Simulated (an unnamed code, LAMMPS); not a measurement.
Ladder of methods for the static dielectric constant of zinc-blende ZnS

Reference value: 8 (measured, 300 K, no zero-point or thermal correction; as tabulated in Rakita et al. (2019), arXiv:1907.03971).

```
level (code)                                   value  cell (Å³/atom)  difference (%)
---------------------------------------------  -----  --------------  --------------
ionic model grunwald2012 (rigid ions, LAMMPS)   2.14           20.54             -73
ionic model hamad2002 (shell model, LAMMPS)     6.24           19.84             -22
LDA (unnamed code)                                    8.81           18.57           +10.1
PBE (unnamed code)                                    9.38           20.16           +17.3
PBEsol (unnamed code)                                 9.00           19.21           +12.5
r²SCAN (unnamed code)                                 8.52           19.56            +6.5
```

Of the ranked levels r²SCAN (+6.5 %) comes nearest. Farthest off among them: ionic model grunwald2012 (-73 %).

The measured value isn't corrected to a static lattice, so vibrations enter the comparison.  Rigid ions have no electronic screening (ε∞ = 1). Each level is taken at its own relaxed cell. Cutoffs differ between the levels. The unnamed code's density-functional and Hartree–Fock values are scalar-relativistic unless marked +SOC, with PAW data made under PBE.

Empirical potentials (ionic model grunwald2012, ionic model hamad2002) are fitted to chosen data: where that held the value shown, agreement is built in, and what lay outside the fit can be far off.

Differences are worked out from the printed values.

The unnamed code is a quantum-chemistry and plane-wave program.
